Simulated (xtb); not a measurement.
# C2H2Cl2F2 (SMILES FC(F)C(Cl)Cl): GFN2-xTB

We compute a geometry optimisation of C2H2Cl2F2. 

The results are computed with xtb 6.7.1.

4 further runs of the same task are left out: 4 set aside as unsound or not needed.

**The experiment to reproduce.**

From NIST CCCBDB, for the gas: mean polarisability 56.69 bohr³.

The results are compared with them further down.

## (1) The molecule

C2H2Cl2F2: 8 atoms, total charge 0, spin state singlet. SMILES: `FC(F)C(Cl)Cl`. The shape is that of a GFN2-xTB optimisation. This is one conformer, not always the lowest. The run starts from this shape.

Bond lengths: F1–C2 1.347 Å, C2–F3 1.347 Å, C2–C4 1.530 Å, C4–Cl5 1.774 Å, C4–Cl6 1.771 Å, C2–H7 1.100 Å, C4–H8 1.093 Å. Some angles: F1–C2–F3 106.4°, F1–C2–C4 110.0°, F3–C2–C4 110.0°, C2–C4–Cl5 108.9°, C2–C4–Cl6 109.0°, Cl5–C4–Cl6 110.7°, F1–C2–H7 108.8°, F3–C2–H7 108.8°, C4–C2–H7 112.8°, C2–C4–H8 110.7°.

## (2) A geometry optimisation at GFN2-xTB

File xtb.inp:

```
$chrg 0
$spin 0
$end
```

File struc.sdf:

```

     RDKit          3D

  8  7  0  0  0  0  0  0  0  0999 V2000
    0.4296   -1.1433    1.3145 F   0  0  0  0  0  0  0  0  0  0  0  0
    0.6687   -0.3130    0.2806 C   0  0  0  0  0  0  0  0  0  0  0  0
    1.3002   -1.0465   -0.6569 F   0  0  0  0  0  0  0  0  0  0  0  0
   -0.6526    0.2214   -0.2767 C   0  0  0  0  0  0  0  0  0  0  0  0
   -0.3079    1.2631   -1.6703 Cl  0  0  0  0  0  0  0  0  0  0  0  0
   -1.4869    1.1320    0.9933 Cl  0  0  0  0  0  0  0  0  0  0  0  0
    1.3438    0.4876    0.6179 H   0  0  0  0  0  0  0  0  0  0  0  0
   -1.2949   -0.6013   -0.6024 H   0  0  0  0  0  0  0  0  0  0  0  0
  2  1  1  0
  3  2  1  0
  4  2  1  0
  5  4  1  0
  6  4  1  0
  7  2  1  0
  8  4  1  0
M  END
$$$$
```

Started as:

```sh
$ xtb --opt -I xtb.inp --norestart --gfn 2 -- struc.sdf > xtb.out 2> xtb.err
```

The log of the run:

```text
* xtb version 6.7.1
[...]
          :  # basis functions                  38          :
[...]
          :  # electrons                        38          :
[...]
          :  Hamiltonian                  GFN2-xTB          :
[...]
          :  net charge                          0          :
          :  unpaired electrons                  0          :
[...]
   *** convergence criteria satisfied after 11 iterations ***
[...]
   *** GEOMETRY OPTIMIZATION CONVERGED AFTER 1 ITERATIONS ***
[...]
   *** convergence criteria satisfied after 3 iterations ***
[...]
         ::                     SUMMARY                     ::
         :::::::::::::::::::::::::::::::::::::::::::::::::::::
         :: total energy             -23.855540121747 Eh    ::
         :: gradient norm              0.000998581941 Eh/a0 ::
         :: HOMO-LUMO gap              6.099124437388 eV    ::
         ::.................................................::
         :: SCC energy               -23.928695691054 Eh    ::
         :: -> isotropic ES            0.033766167699 Eh    ::
         :: -> anisotropic ES          0.001954615262 Eh    ::
         :: -> anisotropic XC         -0.009197468968 Eh    ::
         :: -> dispersion             -0.005446266237 Eh    ::
         :: repulsion energy           0.073155569307 Eh    ::
         :: add. restraining           0.000000000000 Eh    ::
         :: total charge               0.000000000000 e     ::
         :::::::::::::::::::::::::::::::::::::::::::::::::::::
[...]
        19        2.0000           -0.4536133             -12.3434 (HOMO)
        20                         -0.2294746              -6.2443 (LUMO)
[...]
     #   Z          covCN         q      C6AA      α(0)
     1   9 F        0.788    -0.200    11.231     3.959
     2   6 C        3.545     0.304    16.869     6.012
     3   9 F        0.788    -0.200    11.231     3.959
     4   6 C        3.678     0.113    18.933     6.233
     5  17 Cl       1.060    -0.112   102.676    15.502
     6  17 Cl       1.060    -0.112   102.652    15.501
     7   1 H        0.923     0.090     1.880     2.145
     8   1 H        0.924     0.116     1.644     2.005
[...]
molecular dipole:
                 x           y           z       tot (Debye)
 q only:       -0.085       0.137      -0.028
   full:       -0.143       0.302      -0.049       0.858
molecular quadrupole (traceless):
[...]
          | TOTAL ENERGY              -23.855540121747 Eh   |
          | GRADIENT NORM               0.000998581941 Eh/α |
          | HOMO-LUMO GAP               6.099124437388 eV   |
           -------------------------------------------------
[...]
```

Standard error:

```text
normal termination of xtb
```

Run time: 0.059 s. Hardware: 1 thread of Intel Xeon Platinum 8259CL at 2.50GHz (Skylake/Cascade Lake), shared host.

## (3) Summary of results

At GFN2-xTB:

```
                      quantity          value
       total energy at the end   -23.85554 Eh
                 dipole moment         0.86 D
                   HOMO energy      -12.34 eV
                   LUMO energy       -6.24 eV
                 HOMO–LUMO gap        6.10 eV
             dispersion energy  -14.30 kJ/mol
mean polarisability (D4 model)     55.3 bohr³
```

At the final geometry: Bond lengths: F1–C2 1.347 Å, C2–F3 1.347 Å, C2–C4 1.530 Å, C4–Cl5 1.774 Å, C4–Cl6 1.771 Å, C2–H7 1.100 Å, C4–H8 1.093 Å. Some angles: F1–C2–F3 106.4°, F1–C2–C4 110.0°, F3–C2–C4 110.0°, C2–C4–Cl5 108.9°, C2–C4–Cl6 109.0°, Cl5–C4–Cl6 110.7°, F1–C2–H7 108.8°, F3–C2–H7 108.8°, C4–C2–H7 112.8°, C2–C4–H8 110.7°. The measured mean polarisability is 56.7 bohr³ (NIST CCCBDB); the computed value is 1.4 bohr³ (2.4 %) too low.
